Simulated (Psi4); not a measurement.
# doublet NH− at 4 levels

Aim: a comparison of 4 runs (UHF/aug-cc-pVTZ, UM06-2X/aug-cc-pVTZ, UPBE0/aug-cc-pVTZ, UMP2/aug-cc-pVTZ) of doublet NH−. 

Program for the calculation: Psi4 1.11.

**Experimental background.**

Q: What is the bond length?
A: The isotope-independent Born–Oppenheimer equilibrium distance is 103.606721 ± 0.000013 pm, derived from a Dunham analysis of rotational and ro-vibrational data for NH, ¹⁵NH, ND and ¹⁵ND [1].

Q: What are the rotational constants of ¹⁵ND?
A: Millimetre and submillimetre-wave spectroscopy of a discharge in ¹⁵N₂, D₂ and argon, in a cell cooled by liquid nitrogen, gives B₀ = 261083.4809 ± 0.0096 MHz and B₁ = 253597.797 ± 0.024 MHz, with 1σ statistical errors [1]. Zero-point motion places B₀ about 1.4 % below the equilibrium constant, as half the step from B₀ to B₁ shows.

Q: How large is the spin-spin splitting?
A: For ¹⁵ND in v = 0, the same spectra give the electron spin-spin parameter λ₀ = 27544.852 ± 0.022 MHz [1]; the zero-field splitting D is 2λ.

Q: What are the hyperfine constants?
A: In v = 0 of ¹⁵ND, the Fermi contact constants b_F are −26.519 ± 0.020 MHz for ¹⁵N and −10.062 ± 0.021 MHz for D, and the dipolar constants c are 95.154 ± 0.056 MHz and 14.236 ± 0.078 MHz [1]. The deuterium quadrupole coupling eQq is 0.271 ± 0.093 MHz [1], so its 1σ error is about a third of the value.

Q: Where does NH emit?
A: A peak at 336.0 nm in the optical emission of an Ar/H₂/N₂ hollow cathode discharge is attributed, with reference to earlier work, to the A ³Π–X ³Σ⁻ band [2]. It is the position of an emission band, not a vertical excitation energy.

Sources

[1] "The rotational spectrum of $^{15}$ND. Isotopic-independent Dunham-type analysis of the imidogen radical" (2018, arXiv:1811.02370)
[2] "Generation of Ammonia in a Pulsed Hollow Cathode Discharge Operated in an Ar/H2/N2 Gas Mixture Detected by Fourier Transform Infrared" (2024, doi:10.1021/acssuschemeng.4c08054)

This is context; the session makes no direct comparison.

**1. The molecule**

NH− has 2 atoms, charge -1, and is taken as a doublet. SMILES of the parent species: `[NH]`. The bond length is the one measured for the parent species. That shape belongs to the parent species and isn't relaxed for this state.

Bond lengths: N1–H2 1.036 Å.

**2. Energy and forces at UHF/aug-cc-pVTZ (run 1)**

hn.in

```
memory 1.6 GB

molecule {
  -1 2
  N      0.00000000     0.00000000     0.00000000
  H      0.00000000     0.00000000     1.95815311
  units au
  symmetry c1
}

set basis aug-cc-pVTZ
set reference uhf
set puream true
set e_convergence 1e-09
set d_convergence 1e-08
set scf_type pk
set maxiter 100

energy_value, wavefunction = gradient('scf', return_wfn=True)
oeprop(wavefunction, 'DIPOLE', 'MAYER_INDICES', 'QUADRUPOLE')
```

Started as:

```
$ psi4 -n 1 hn.in hn.out
```

hn.out:

```text
[...]
  Running in c1 symmetry.
[...]
  Nuclear repulsion =    3.574797069877748
[...]
  Multiplicity = 2
[...]
  Nalpha       = 5
  Nbeta        = 4
[...]
    Number of basis functions: 69
[...]
   @UHF iter   1:   -54.80832057504550   -7.46769e-01   6.61422e-03 ADIIS/DIIS
[...]
   @UHF iter  15:   -54.92873880817378   -1.41682e-11   8.07062e-09 DIIS
[...]
   @S^2 Observed:                8.108412374E-01
[...]
    Orbital Energies [Eh]
    ---------------------
    Alpha Occupied:
       1A    -15.266404     2A     -0.770827     3A     -0.227031
       4A     -0.167599     5A     -0.099088
    Alpha Virtual:
       6A      0.167313     7A      0.300314     8A      0.308230
       9A      0.321918    10A      0.357138    11A      0.451421
      12A      0.467422    13A      0.478367    14A      0.646293
      15A      0.713499    16A      0.715258    17A      0.754755
      18A      0.798668    19A      0.816223    20A      1.029596
      21A      1.038693    22A      1.060296    23A      1.077484
      24A      1.177972    25A      1.178214    26A      1.207974
[...]
  @UHF Final Energy:   -54.92873880817378
   => Energetics <=
    Nuclear Repulsion Energy =              3.5747970698777483
    One-Electron Energy =                 -84.4342289383616418
    Two-Electron Energy =                  25.9306930603101229
    Total Energy =                        -54.9287388081737760
  UHF NO Occupations:
  HONO-2 :    3  A 1.9963521
  HONO-1 :    4  A 1.9745633
[...]
  -Total Gradient:
     Atom            X                  Y                   Z
    ------   -----------------  -----------------  -----------------
       1       -0.000000000000     0.000000000000    -0.010410023808
       2        0.000000000000    -0.000000000000     0.010410023808
[...]
 Multipole Moments:
 ------------------------------------------------------------------------------------
     Multipole            Electronic (a.u.)      Nuclear  (a.u.)        Total (a.u.)
 ------------------------------------------------------------------------------------
 L = 1.  Multiply by 2.5417464519 to convert [e a0] to [Debye]
 Dipole X            :          0.0000000            0.0000000            0.0000000
 Dipole Y            :         -0.0000000            0.0000000           -0.0000000
 Dipole Z            :         -0.4036487            0.9063969            0.5027482
 Magnitude           :                                                    0.5027482
 L = 2.  Multiply by 1.3450342976 to convert [e a0^2] to [Debye ang]
 Quadrupole XX       :        -10.3274299            0.0000000          -10.3274299
 Quadrupole XY       :         -0.8140560            0.0000000           -0.8140560
[...]
```

It took 2 s on 1 thread of Intel Xeon 6975P-C (Granite Rapids), shared host; peak memory 0.26 GiB.

**3. Energy and forces at UM06-2X/aug-cc-pVTZ (run 2)**

calc.in

```
memory 1600 MB

molecule {
  -1 2
  N      0.000000     0.000000     0.000000
  H      0.000000     0.000000     1.036210
  units angstrom
  symmetry c1
}

set reference uks
set puream true
set e_convergence 1e-09
set d_convergence 1e-08
set scf_type pk
set dft_radial_points 99
set dft_spherical_points 590
set maxiter 100

e, wfn = gradient("m06-2x/aug-cc-pVTZ", return_wfn=True)
oeprop(wfn, "DIPOLE", "QUADRUPOLE", "MULLIKEN_CHARGES")
print_variables()
```

Started as:

```
$ psi4 -i calc.in -o calc.out -n 1
```

calc.out (excerpt; [...] marks lines left out):

```text
[...]
  Running in c1 symmetry.
[...]
  Nuclear repulsion =    3.574797072687969
[...]
  Multiplicity = 2
[...]
  Nalpha       = 5
  Nbeta        = 4
[...]
    Number of basis functions: 69
[...]
   @UKS iter   1:   -55.01668599285128   -4.36205e-01   8.91695e-03 ADIIS/DIIS
[...]
   @UKS iter  13:   -55.22716739584074   -3.65219e-12   7.51174e-09 DIIS
[...]
   @S^2 Observed:                7.630198977E-01
[...]
  @UKS Final Energy:   -55.22716739584074
   => Energetics <=
    Nuclear Repulsion Energy =              3.5747970726879688
    One-Electron Energy =                 -84.4578857167169588
    Two-Electron Energy =                  29.1961970610336436
    DFT Exchange-Correlation Energy =      -3.5402758128453979
    Empirical Dispersion Energy =           0.0000000000000000
    VV10 Nonlocal Energy =                  0.0000000000000000
    Total Energy =                        -55.2271673958407447
[...]
  -Total Gradient:
     Atom            X                  Y                   Z
    ------   -----------------  -----------------  -----------------
       1       -0.000000000000    -0.000000000000     0.000536980062
       2       -0.000000000000    -0.000000000000    -0.000532643379
[...]
 Multipole Moments:
 ------------------------------------------------------------------------------------
     Multipole            Electronic (a.u.)      Nuclear  (a.u.)        Total (a.u.)
 ------------------------------------------------------------------------------------
 L = 1.  Multiply by 2.5417464519 to convert [e a0] to [Debye]
 Dipole X            :         -0.0000000            0.0000000           -0.0000000
 Dipole Y            :         -0.0000000            0.0000000           -0.0000000
 Dipole Z            :         -0.4522862            0.9063969            0.4541107
 Magnitude           :                                                    0.4541107
 L = 2.  Multiply by 1.3450342976 to convert [e a0^2] to [Debye ang]
 Quadrupole XX       :        -10.4593109            0.0000000          -10.4593109
 Quadrupole XY       :         -0.1959809            0.0000000           -0.1959809
[...]
  Mulliken Charges: (a.u.)
   Center  Symbol    Alpha    Beta     Spin     Total
[...]
```

Run time: 8.7 s. Hardware: 1 thread of Intel Xeon 6975P-C (Granite Rapids), shared host; peak memory 0.85 GiB.

Run 3 isn't shown in full; the table further down has it.

**4. The energy at UMP2/aug-cc-pVTZ (run 4)**

run_ase.py

```python
import numpy as np
from ase.calculators.psi4 import Psi4
from ase import Atoms

mol = Atoms(['N', 'H'], positions=[
    [0.000000, 0.000000, 0.000000],
    [0.000000, 0.000000, 1.036210],
])
calc = Psi4(atoms=mol, method='mp2', basis='aug-cc-pVTZ', memory='1600MB', num_threads=1, charge=-1, multiplicity=2, label='psi4-calc', reference='uhf')
calc.psi4.set_options({'puream': True, 'e_convergence': 1e-09, 'd_convergence': 1e-08, 'scf_type': 'pk', 'num_frozen_docc': 1, 'mp2_type': 'conv', 'maxiter': 100})
mol.calc = calc

print(f'energy: {mol.get_potential_energy():.6f} eV')
```

Started as:

```
$ python run_ase.py
```

psi4-calc.dat:

```text
[...]
  Running in c1 symmetry.
[...]
  Nuclear repulsion =    3.574797072687968
[...]
  Multiplicity = 2
[...]
  Nalpha       = 5
  Nbeta        = 4
[...]
    Number of basis functions: 69
[...]
   @UHF iter   1:   -54.80832057505778   -7.46769e-01   6.61422e-03 ADIIS/DIIS
[...]
   @UHF iter  15:   -54.92873880818977   -1.41895e-11   8.07062e-09 DIIS
[...]
   @S^2 Observed:                8.108412374E-01
[...]
    Orbital Energies [Eh]
    ---------------------
    Alpha Occupied:
       1A    -15.266404     2A     -0.770827     3A     -0.227031
       4A     -0.167599     5A     -0.099088
    Alpha Virtual:
       6A      0.167313     7A      0.300314     8A      0.308230
       9A      0.321918    10A      0.357138    11A      0.451421
      12A      0.467422    13A      0.478367    14A      0.646293
      15A      0.713499    16A      0.715258    17A      0.754755
      18A      0.798668    19A      0.816223    20A      1.029596
      21A      1.038693    22A      1.060296    23A      1.077484
      24A      1.177972    25A      1.178214    26A      1.207974
[...]
  @UHF Final Energy:   -54.92873880818977
   => Energetics <=
    Nuclear Repulsion Energy =              3.5747970726879683
    One-Electron Energy =                 -84.4342289436733040
    Two-Electron Energy =                  25.9306930627955623
    Total Energy =                        -54.9287388081897703
  UHF NO Occupations:
  HONO-2 :    3  A 1.9963521
  HONO-1 :    4  A 1.9745633
[...]
 Multipole Moments:
 ------------------------------------------------------------------------------------
     Multipole            Electronic (a.u.)      Nuclear  (a.u.)        Total (a.u.)
 ------------------------------------------------------------------------------------
 L = 1.  Multiply by 2.5417464519 to convert [e a0] to [Debye]
 Dipole X            :         -0.0000000            0.0000000           -0.0000000
 Dipole Y            :         -0.0000000            0.0000000           -0.0000000
 Dipole Z            :         -0.4036487            0.9063969            0.5027482
 Magnitude           :                                                    0.5027482
[...]
	SCS-MP2 Total Energy (a.u.)        :   -55.13064714566606
	SOS-MP2 Total Energy (a.u.)        :   -55.11470771942961
	SCSN-MP2 Total Energy (a.u.)       :   -55.01289897871823
[...]
	SOS-PI-MP2 Total Energy (a.u.)     :   -55.14570253796958
[...]
	MP2 Total Energy (a.u.)            :   -55.13153117959899
[...]
```

On the terminal:

```text
energy: -1500.205377 eV
```

Run time: 1.9 s. Hardware: 1 thread of Intel Xeon 6975P-C (Granite Rapids), shared host; peak memory 0.3 GiB.

**5. Overview of the runs**

```csv
run,level,integration grid,task,energy (Eh),HOMO energy (eV),LUMO energy (eV),⟨S²⟩,wall time
1,UHF/aug-cc-pVTZ,–,gradient,-54.928739,-0.10,4.52,0.811,2 s
2,UM06-2X/aug-cc-pVTZ,99 radial × 590 angular,gradient,-55.227167,0.86,3.67,0.763,8.7 s
3,UPBE0/aug-cc-pVTZ,99 radial × 590 angular,gradient,-55.188158,1.91,3.75,0.759,5.7 s
4,UMP2/aug-cc-pVTZ,–,energy,-55.131531,-0.10,4.52,0.811,1.9 s
```

**6. What came out**

```
                                                         quantity         value
                                              run 4: total energy  -55.13153 Eh
run 4: HOMO energy (Hartree–Fock orbitals) (highest over α and β)      -0.10 eV
 run 4: LUMO energy (Hartree–Fock orbitals) (lowest over α and β)       4.52 eV
                run 4: correlation energy (1 core orbital frozen)    -202.8 mEh
                         run 4: ⟨S²⟩ of the reference determinant         0.811
```

In words: Totals of different functionals can't be ranked against each other. In runs 2, 3 the HOMO lies above zero, so the outermost electron may be held by the basis alone. All runs together took 18 s, the longest 8.7 s.
